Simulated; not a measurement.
Property card for ZrRu

ZrRu:
```cif
data_RuZr
_chemical_formula_sum 'Zr1 Ru1'
_space_group_name_H-M_alt 'P 1'
_space_group_IT_number 1
_cell_length_a 3.27000
_cell_length_b 3.27000
_cell_length_c 3.27000
_cell_angle_alpha 90.000
_cell_angle_beta 90.000
_cell_angle_gamma 90.000
loop_
_space_group_symop_operation_xyz
  'x, y, z'
loop_
_atom_site_label
_atom_site_type_symbol
_atom_site_fract_x
_atom_site_fract_y
_atom_site_fract_z
_atom_site_occupancy
Zr1 Zr 0.50000 0.50000 0.50000 1
Ru1 Ru 0.00000 0.00000 0.00000 1
```

Space group Pm-3m (No. 221), CsCl type; conventional cell a = b = c = 3.270 Å, α = β = γ = 90.00°.

Method: the unnamed program at the PBE level (PAW). Structure relaxed to zero pressure with the same functional. Other levels are named where they apply.

**Cell and energy**

```yaml
volume_per_atom: 17.48 Å³
density: 9.13 g/cm³
Formation energy from the elements (no fitted shifts): -0.65 eV/atom
```

**Electronic structure**

```yaml
electronic_character: metallic (no gap)
Density of states at the Fermi level: 0.24 states/eV per atom (mean over ±0.08 eV)
```

Measured values beside these (the calculation is for a static lattice, so differences also hold thermal and zero-point effects unless the basis says static lattice):

| quantity | measured | PBE | basis and source |
|---|---|---|---|
| ΔH_f (eV/atom) | -0.71 | -0.65 | room temperature; 298 K; as given in Amanda Wang, Ryan Kingsbury, Matthew McDermott et al., Scientific Reports (2021), doi:10.1038/s41598-021-94550-5 |

The workflow started from a Materials Project entry (that database holds measured and hypothetical structures alike); the Crystallography Open Database files this formula in space group No. 221, but the cells were not matched. Whether it is the stable phase at ambient conditions was not checked. The PBE relaxation kept the symmetry of its start; whether a distortion lowers the energy is not shown. No spin polarisation was allowed. The references are the lowest solids computed at this level, not always the standard phases. Scalar-relativistic: spin–orbit coupling is off unless named, which matters more the heavier the elements.

Potentials: the later of the program's two PAW sets.
